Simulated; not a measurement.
# BH (triplet): one geometry, many settings at distance B1–H2 = 3.215 Å

What do other methods and options give for BH (triplet) at this geometry, and how long do they take?

Program: an electronic-structure code, Gaussian basis. Level of theory: the settings change from run to run. These are calculated values, not measurements.

17 further runs of the same task are left out: 10 that didn't finish, 7 set aside as unsound or not needed.

## 1. The system

The geometry derives from a PBE0/def2-TZVP stationary point (not a proven minimum). One bond is set to the value named and the two fragments are kept rigid.

2 atoms, charge 0, spin multiplicity 3.

Atoms are counted from 1 here; the program's logs count them from 0.

No contacts short enough for the rule that draws bonds.

## 2. CASCI(2,8)/6-31G

Contents of in.yaml:

```yaml
crystal:
  periodic: [false, false, false]
  atoms:
    - {symbol: B, position_ang: [0.000000, 0.000000, 0.000000]}
    - {symbol: H, position_ang: [0.000000, 0.000000, 3.215000]}
basis:
  gaussian: {orbitals: 6-31G}
magnetization: {spin_polarized: false, initial_magnetization: 2}
correlation: {active_space: {window: {electrons: 2, orbitals: 8}, fixed_orbitals: true, states: [{multiplicity: 3, weights: [1, 0.5]}], root: 0}}
```

Launch:

```
$ dft run in.yaml --threads 1 --pin off --events-out ev --progress --plain --max-ram 2393MiB
```

Standard output:

```text
Functional definition: HF
  name "HF"
  cite "Fock, Z. Phys. 61, 126 (1930) doi:10.1007/BF01340294"
  parent pbe
  exchange = exact_x
  correlation = 0
232 factors; integrals over basis functions are off by at most 2.2e-8 eV
mean field evaluation 1: about -680.2658 eV, gradient 5.9e0 eV
mean field evaluation 2: about -680.2663 eV, gradient 5.9e0 eV
mean field evaluation 4: about -680.7622 eV, gradient 4.6e-1 eV
mean field evaluation 8: about -680.7633 eV, gradient 4.1e-4 eV
mean field evaluation 16: about -680.7633 eV, gradient 1.9e-6 eV
mean field evaluation 32: about -680.7628 eV, gradient 2.7e-2 eV
mean field evaluation 64: about -680.7633 eV, gradient 3.4e-6 eV
mean field -680.76330903 eV, -25.0175901689 hartree, gradient 3.4e-6 eV, S^2 2.000000; 8 other end points of the search recorded, 0 dependent functions left out
reference -680.76330903 eV, -25.0175901689 hartree; 4, 2 occupied and 7, 9 virtual orbitals, 232 factors
state -680.76389396 eV, -25.0176116647 hartree
state -680.76389396 eV, -25.0176116647 hartree
Total energy: -680.76389396 eV, -25.0176116647 hartree
```

Run time: 0.12 s. Hardware: 1 thread of Arm Neoverse N1, shared host.

From the report: 16 determinants; active occupations (of the averaged states) 1.00, 0.67, 0.33, 0.00, 0.00, 0.00, 0.00, 0.00.

## 3. BCCD on ROHF/6-31G*

Contents of in.yaml:

```yaml
crystal:
  periodic: [false, false, false]
  atoms:
    - {symbol: B, position_ang: [0.000000, 0.000000, 0.000000]}
    - {symbol: H, position_ang: [0.000000, 0.000000, 3.215000]}
basis:
  gaussian: {orbitals: "6-31G*"}
magnetization: {spin_polarized: false, initial_magnetization: 2}
hamiltonian: {pseudopotentials: {relativity: scalar}}
correlation: {method: bccd, electrons: outside_noble_gas}
scf: {lower_state_search: light}
```

Same command.

Standard output, shortened:

```text
Functional definition: HF
  name "HF"
  cite "Fock, Z. Phys. 61, 126 (1930) doi:10.1007/BF01340294"
  parent pbe
[...]
174 factors; integrals over basis functions are off by at most 1.9e-4 eV
[...]
mean field -680.94594240 eV, -25.0243018214 hartree, gradient 2.8e-6 eV, S^2 2.000000; 8 other end points of the search recorded, 0 dependent functions left out
[...]
determinant -680.94594240 eV, -25.0243018214 hartree, with singles and doubles -682.59983676 eV, -25.0850813182 hartree
determinant -680.88377749 eV, -25.0220173032 hartree, with singles and doubles -682.54031593 eV, -25.0828939680 hartree
determinant -680.94594240 eV, -25.0243018214 hartree, with singles and doubles -682.56353216 eV, -25.0837471487 hartree
determinant -680.88377749 eV, -25.0220173032 hartree, with singles and doubles -682.50336510 eV, -25.0815360502 hartree
1 core orbitals not correlated: weight in the atoms' cores, before any rotation towards them, 1.000 or more for the frozen orbitals, at most 0.000 for the correlated occupied ones
reference -680.94594240 eV, -25.0243018214 hartree; 3, 1 occupied and 13, 15 virtual orbitals, 174 factors
second order -1.01787161 eV of doubles, -0.05109761 eV of singles
cycle   1  -1.61887957 eV  change   -1.3e-3 eV  update   1.2e-3
[...]
cycle   9  -1.61777716 eV  change    2.5e-6 eV  update   1.1e-6
Total energy: -682.56371956 eV, -25.0837540356 hartree
Relativity: scalar
```

It took 0.6 s on 1 thread of Arm Neoverse N1, shared host.

From the report: correlation -1.6178 eV; largest double amplitude 0.13.

## 4. CASCI(2,7)/def2-SVP

Contents of in.yaml:

```yaml
crystal:
  periodic: [false, false, false]
  atoms:
    - {symbol: B, position_ang: [0.000000, 0.000000, 0.000000]}
    - {symbol: H, position_ang: [0.000000, 0.000000, 3.215000]}
basis:
  gaussian: {orbitals: def2-SVP}
magnetization: {spin_polarized: false, initial_magnetization: 2}
correlation: {active_space: {window: {electrons: 2, orbitals: 7}, fixed_orbitals: true}}
output: {forces: true}
```

The command is unchanged.

Standard output, shortened:

```text
Functional definition: HF
  name "HF"
  cite "Fock, Z. Phys. 61, 126 (1930) doi:10.1007/BF01340294"
  parent pbe
[...]
197 factors; integrals over basis functions are off by at most 4.4e-4 eV
[...]
mean field -680.19495347 eV, -24.9967034872 hartree, gradient 2.1e-6 eV, S^2 2.000000; 8 other end points of the search recorded, 0 dependent functions left out
reference -680.19495347 eV, -24.9967034872 hartree; 4, 2 occupied and 15, 17 virtual orbitals, 197 factors
state -680.19582387 eV, -24.9967354739 hartree
[...]
Total energy: -680.19582387 eV, -24.9967354739 hartree
Atom 0 at     0.000000     0.000000     0.000000 Å, force     0.000000    -0.000000    -0.012516 eV/Å
Atom 1 at     0.000000     0.000000     3.215000 Å, force    -0.000000     0.000000     0.012516 eV/Å
Dipole moment:    -0.000000    -0.000000     0.006633 e Å
```

Wall time 0.21 s (1 thread of Arm Neoverse N1, shared host).

From the report: 12 determinants; active occupations 1.00, 1.00, 0.00, 0.00, 0.00, 0.00, 0.00.

## 5. HF/6-31G

Contents of in.yaml:

```yaml
crystal:
  periodic: [false, false, false]
  atoms:
    - {symbol: B, position_ang: [0.000000, 0.000000, 0.000000]}
    - {symbol: H, position_ang: [0.000000, 0.000000, 3.215000]}
basis:
  gaussian: {orbitals: 6-31G, point_charges: [{charge: 1.00, position_ang: [3.424, -0.485, 0.332]}]}
magnetization: {spin_polarized: true, initial_magnetization: 2}
hamiltonian: {xc: hf}
output: {orbitals: {seedname: orbitals}}
```

Launched as before.

Standard output:

```text
Functional definition: HF
  name "HF"
  cite "Fock, Z. Phys. 61, 126 (1930) doi:10.1007/BF01340294"
  parent pbe
  exchange = exact_x
  correlation = 0
159 factors; integrals over basis functions are off by at most 2.2e-4 eV
mean field evaluation 1: about -680.7490 eV, gradient 4.8e0 eV
mean field evaluation 2: about -680.7496 eV, gradient 4.8e0 eV
mean field evaluation 4: about -681.0887 eV, gradient 2.5e-1 eV
mean field evaluation 8: about -681.0893 eV, gradient 2.3e-3 eV
mean field evaluation 16: about -680.9424 eV, gradient 3.2e-1 eV
mean field evaluation 32: about -680.7062 eV, gradient 1.0e0 eV
mean field evaluation 64: about -680.8820 eV, gradient 1.4e0 eV
mean field evaluation 96: about -680.7832 eV, gradient 1.2e-1 eV
mean field -681.08933643 eV, -25.0295714550 hartree, gradient 9.3e-6 eV, S^2 2.001051; 2 other end points of the search recorded, 0 dependent functions left out
reference -681.08933643 eV, -25.0295714550 hartree; 4, 2 occupied and 7, 9 virtual orbitals, 159 factors
Total energy: -681.08933643 eV, -25.0295714550 hartree
```

Run time: 0.12 s. Hardware: 1 thread of Arm Neoverse N1, shared host.

From the report: ⟨S²⟩ of the determinant 2.001 (pure triplet: 2.00).

## 6. CCSD(T) on ROHF/aug-cc-pVDZ

Contents of in.yaml:

```yaml
crystal:
  periodic: [false, false, false]
  atoms:
    - {symbol: B, position_ang: [0.000000, 0.000000, 0.000000]}
    - {symbol: H, position_ang: [0.000000, 0.000000, 3.215000]}
basis:
  gaussian: {orbitals: aug-cc-pVDZ}
magnetization: {spin_polarized: false, initial_magnetization: 2}
correlation: {method: ccsd_t, electrons: all, diis_vectors: 2}
output: {forces: true}
```

Same command.

Standard output, shortened:

```text
Functional definition: HF
  name "HF"
  cite "Fock, Z. Phys. 61, 126 (1930) doi:10.1007/BF01340294"
  parent pbe
[...]
313 factors; integrals over basis functions are off by at most 7.5e-4 eV
[...]
mean field -680.99390934 eV, -25.0260645741 hartree, gradient 2.4e-6 eV, S^2 2.000000; 11 other end points of the search recorded, 0 dependent functions left out
[...]
determinant -680.99390934 eV, -25.0260645741 hartree, with singles and doubles -682.76364637 eV, -25.0911012102 hartree
determinant -680.92134473 eV, -25.0233978739 hartree, with singles and doubles -682.68867796 eV, -25.0883461722 hartree
determinant -674.46601027 eV, -24.7861687081 hartree, with singles and doubles -676.40284881 eV, -24.8573462115 hartree
determinant -680.99390934 eV, -25.0260645741 hartree, with singles and doubles -682.75305158 eV, -25.0907118589 hartree
determinant -680.92134473 eV, -25.0233978739 hartree, with singles and doubles -682.68196047 eV, -25.0880993089 hartree
reference -680.99390934 eV, -25.0260645741 hartree; 4, 2 occupied and 28, 30 virtual orbitals, 313 factors
second order -1.08364588 eV of doubles, -0.06390439 eV of singles
cycle   1  -1.75914247 eV  change   -2.4e-7 eV  update   2.9e-6
[...]
cycle  12  -1.75914288 eV  change   -2.6e-8 eV  update   2.9e-8
perturbative correction -0.02920820 eV, -0.0010733815 hartree
[...]
Total energy: -682.78226042 eV, -25.0917852640 hartree
Atom 0 at     0.000000     0.000000     0.000000 Å, force    -0.000000     0.000000     0.014885 eV/Å
Atom 1 at     0.000000     0.000000     3.215000 Å, force     0.000000    -0.000000    -0.014885 eV/Å
Dipole moment:    -0.000000    -0.000000     0.006586 e Å
```

Run time: 3.3 s. Hardware: 1 thread of Arm Neoverse N1, shared host.

From the report: correlation -1.7884 eV; T1 0.017; largest double amplitude 0.07.

## 7. NEVPT4(SD)(4,7)/6-31G*

Contents of in.yaml:

```yaml
crystal:
  periodic: [false, false, false]
  atoms:
    - {symbol: B, position_ang: [0.000000, 0.000000, 0.000000]}
    - {symbol: H, position_ang: [0.000000, 0.000000, 3.215000]}
basis:
  gaussian: {orbitals: "6-31G*"}
magnetization: {spin_polarized: false, initial_magnetization: 2}
correlation: {method: fic_nevpt4_sd, electrons: outside_noble_gas, active_space: {window: {electrons: 4, orbitals: 7}}}
```

Same command.

Standard output:

```text
Functional definition: HF
  name "HF"
  cite "Fock, Z. Phys. 61, 126 (1930) doi:10.1007/BF01340294"
  parent pbe
  exchange = exact_x
  correlation = 0
174 factors; integrals over basis functions are off by at most 1.9e-4 eV
mean field evaluation 1: about -680.2671 eV, gradient 5.9e0 eV
mean field evaluation 2: about -680.2675 eV, gradient 5.9e0 eV
mean field evaluation 4: about -680.7643 eV, gradient 4.9e-1 eV
mean field evaluation 8: about -680.7656 eV, gradient 4.6e-4 eV
mean field evaluation 16: about -680.7656 eV, gradient 2.7e-7 eV
mean field evaluation 32: about -680.7645 eV, gradient 3.4e-2 eV
mean field evaluation 64: about -680.7656 eV, gradient 2.8e-6 eV
mean field -680.76564700 eV, -25.0176760877 hartree, gradient 2.8e-6 eV, S^2 2.000000; 8 other end points of the search recorded, 0 dependent functions left out
reference -680.76564700 eV, -25.0176760877 hartree; 4, 2 occupied and 13, 15 virtual orbitals, 174 factors
state -682.03698551 eV, -25.0643969161 hartree
state -682.03698551 eV, -25.0643969161 hartree; corrected -682.39852140 eV, -25.0776831150 hartree
Total energy: -682.39852140 eV, -25.0776831150 hartree
```

Wall time 1.8 s (1 thread of Arm Neoverse N1, shared host).

From the report: 128 determinants; active occupations 1.89, 1.00, 1.00, 0.06, 0.05, 0.00, 0.00.

## 8. CCSDT(Q) on ROHF/def2-SVP

Contents of in.yaml:

```yaml
crystal:
  periodic: [false, false, false]
  atoms:
    - {symbol: B, position_ang: [0.000000, 0.000000, 0.000000]}
    - {symbol: H, position_ang: [0.000000, 0.000000, 3.215000]}
basis:
  gaussian: {orbitals: def2-SVP}
magnetization: {spin_polarized: false, initial_magnetization: 2}
hamiltonian: {pseudopotentials: {relativity: none}}
correlation: {method: ccsdt_q, electrons: valence}
```

The command is unchanged.

Standard output, shortened:

```text
Functional definition: HF
  name "HF"
  cite "Fock, Z. Phys. 61, 126 (1930) doi:10.1007/BF01340294"
  parent pbe
[...]
288 factors; integrals over basis functions are off by at most 8.2e-8 eV
[...]
mean field -680.19497293 eV, -24.9967042023 hartree, gradient 2.2e-6 eV, S^2 2.000000; 9 other end points of the search recorded, 0 dependent functions left out
[...]
determinant -680.19497293 eV, -24.9967042023 hartree, with singles and doubles -681.86025890 eV, -25.0579023330 hartree
determinant -680.12443303 eV, -24.9941119091 hartree, with singles and doubles -681.79337269 eV, -25.0554443102 hartree
determinant -680.19497293 eV, -24.9967042023 hartree, with singles and doubles -681.82766154 eV, -25.0567044023 hartree
determinant -680.12443303 eV, -24.9941119091 hartree, with singles and doubles -681.76028555 eV, -25.0542283803 hartree
1 core orbitals not correlated: weight in the atoms' cores, before any rotation towards them, 1.000 or more for the frozen orbitals, at most 0.000 for the correlated occupied ones
reference -680.19497293 eV, -24.9967042023 hartree; 3, 1 occupied and 15, 17 virtual orbitals, 288 factors
second order -1.00332775 eV of doubles, -0.05574985 eV of singles
cycle   1  -1.39448622 eV  change   -3.3e-1 eV  update   6.2e-2
[...]
cycle  17  -1.66677027 eV  change   -1.2e-8 eV  update   2.9e-7
perturbative correction -0.00000997 eV, -0.0000003663 hartree
Total energy: -681.86175317 eV, -25.0579572465 hartree
```

It took 1.9 s on 1 thread of Arm Neoverse N1, shared host.

From the report: correlation -1.6668 eV; T1 0.017; largest double amplitude 0.13.

## 9. MRCISD+Q(relaxed)(6,7)/def2-SVPD

Contents of in.yaml:

```yaml
crystal:
  periodic: [false, false, false]
  atoms:
    - {symbol: B, position_ang: [0.000000, 0.000000, 0.000000]}
    - {symbol: H, position_ang: [0.000000, 0.000000, 3.215000]}
basis:
  gaussian: {orbitals: def2-SVPD, point_charges: [{charge: -1.00, position_ang: [3.401, -0.318, -0.619]}]}
magnetization: {spin_polarized: false, initial_magnetization: 2}
correlation: {method: fic_mrcisd_q_relaxed, electrons: all, active_space: {window: {electrons: 6, orbitals: 7}}}
```

Launched as before.

Standard output, shortened:

```text
Functional definition: HF
  name "HF"
  cite "Fock, Z. Phys. 61, 126 (1930) doi:10.1007/BF01340294"
  parent pbe
[...]
278 factors; integrals over basis functions are off by at most 7.2e-4 eV
[...]
mean field -680.45824128 eV, -25.0063791360 hartree, gradient 4.0e-6 eV, S^2 2.000000; 9 other end points of the search recorded, 0 dependent functions left out
reference -680.45824128 eV, -25.0063791360 hartree; 4, 2 occupied and 24, 26 virtual orbitals, 278 factors
state -681.59629109 eV, -25.0482016951 hartree
contracted CI cycle   1: correlation 0.00000000 eV, 0.0000000000 hartree, residual 5.54e0 eV
contracted CI cycle   2: correlation -0.59760618 eV, -0.0219616220 hartree, residual 1.28e0 eV
contracted CI cycle   3: correlation -0.62724107 eV, -0.0230506843 hartree, residual 3.70e-1 eV
contracted CI cycle   4: correlation -0.63026012 eV, -0.0231616322 hartree, residual 1.71e-1 eV
contracted CI cycle   5: correlation -0.63086556 eV, -0.0231838816 hartree, residual 6.31e-2 eV
contracted CI cycle   6: correlation -0.63095955 eV, -0.0231873356 hartree, residual 2.50e-2 eV
contracted CI cycle   7: correlation -0.63097612 eV, -0.0231879446 hartree, residual 1.01e-2 eV
contracted CI cycle   8: correlation -0.63097855 eV, -0.0231880342 hartree, residual 4.61e-3 eV
contracted CI cycle   9: correlation -0.63097915 eV, -0.0231880562 hartree, residual 2.14e-3 eV
contracted CI cycle  10: correlation -0.63097926 eV, -0.0231880601 hartree, residual 7.47e-4 eV
state -681.59629109 eV, -25.0482016951 hartree; corrected -682.23938177 eV, -25.0718348417 hartree
Total energy: -682.23938177 eV, -25.0718348417 hartree
```

Run time: 6 s. Hardware: 1 thread of Arm Neoverse N1, shared host.

From the report: 1,225 determinants; active occupations 2.00, 1.89, 1.00, 1.00, 0.06, 0.05, 0.01.

## 10. MRCISD+Q(4,6)/aug-cc-pVDZ

Contents of in.yaml:

```yaml
crystal:
  periodic: [false, false, false]
  atoms:
    - {symbol: B, position_ang: [0.000000, 0.000000, 0.000000]}
    - {symbol: H, position_ang: [0.000000, 0.000000, 3.215000]}
basis:
  gaussian: {orbitals: aug-cc-pVDZ}
magnetization: {spin_polarized: false, initial_magnetization: 2}
correlation: {method: fic_mrcisd_q, electrons: all, active_space: {window: {electrons: 4, orbitals: 6}}}
```

The command is unchanged.

Standard output, shortened:

```text
Functional definition: HF
  name "HF"
  cite "Fock, Z. Phys. 61, 126 (1930) doi:10.1007/BF01340294"
  parent pbe
[...]
313 factors; integrals over basis functions are off by at most 7.5e-4 eV
[...]
mean field -680.99390934 eV, -25.0260645741 hartree, gradient 2.4e-6 eV, S^2 2.000000; 11 other end points of the search recorded, 0 dependent functions left out
reference -680.99390934 eV, -25.0260645741 hartree; 4, 2 occupied and 28, 30 virtual orbitals, 313 factors
state -682.14562633 eV, -25.0683893926 hartree
contracted CI cycle   1: correlation 0.00000000 eV, 0.0000000000 hartree, residual 5.36e0 eV
contracted CI cycle   2: correlation -0.61368699 eV, -0.0225525811 hartree, residual 1.35e0 eV
contracted CI cycle   3: correlation -0.64092053 eV, -0.0235533951 hartree, residual 3.41e-1 eV
contracted CI cycle   4: correlation -0.64229696 eV, -0.0236039778 hartree, residual 9.76e-2 eV
contracted CI cycle   5: correlation -0.64241049 eV, -0.0236081502 hartree, residual 2.41e-2 eV
contracted CI cycle   6: correlation -0.64241822 eV, -0.0236084342 hartree, residual 5.17e-3 eV
contracted CI cycle   7: correlation -0.64241867 eV, -0.0236084508 hartree, residual 1.43e-3 eV
contracted CI cycle   8: correlation -0.64241870 eV, -0.0236084518 hartree, residual 3.90e-4 eV
state -682.14562633 eV, -25.0683893926 hartree; corrected -682.80124771 eV, -25.0924830339 hartree
Total energy: -682.80124771 eV, -25.0924830339 hartree
```

Wall time 2.8 s (1 thread of Arm Neoverse N1, shared host).

From the report: 56 determinants; active occupations 1.89, 1.00, 1.00, 0.05, 0.05, 0.01.

## 11. The runs in one table

```csv
level,correlated,functions,energy (eV),time
"CASCI(2,8)/6-31G (lowest root of an average)",,11,-680.7639,0.12 s
BCCD on ROHF/6-31G* (relativity set),outside noble gas,17,-682.5637,0.6 s
"CASCI(2,7)/def2-SVP",,19,-680.1958,0.21 s
HF/6-31G (beside a point charge),,11,-681.0893,0.12 s
CCSD(T) on ROHF/aug-cc-pVDZ,all,32,-682.7823,3.3 s
"NEVPT4(SD)(4,7)/6-31G*",outside noble gas,17,-682.3985,1.8 s
CCSDT(Q) on ROHF/def2-SVP,valence,19,-681.8618,1.9 s
"MRCISD+Q(relaxed)(6,7)/def2-SVPD (beside a point charge)",all,28,-682.2394,6 s
"MRCISD+Q(4,6)/aug-cc-pVDZ",all,32,-682.8012,2.8 s
```

## 12. Summary of results

```
quantity                                                          value
    runs                                                              9
quickest           CASCI(2,8)/6-31G (lowest root of an average), 0.12 s
 slowest  MRCISD+Q(relaxed)(6,7)/def2-SVPD (beside a point charge), 6 s
```

What this shows: Total energies in different bases, with other cores or another treatment of relativity can't be set against each other. MRCISD+Q(relaxed)(6,7)/def2-SVPD (beside a point charge) took 50 times as long as CASCI(2,8)/6-31G (lowest root of an average); the jobs differ in more than the method.
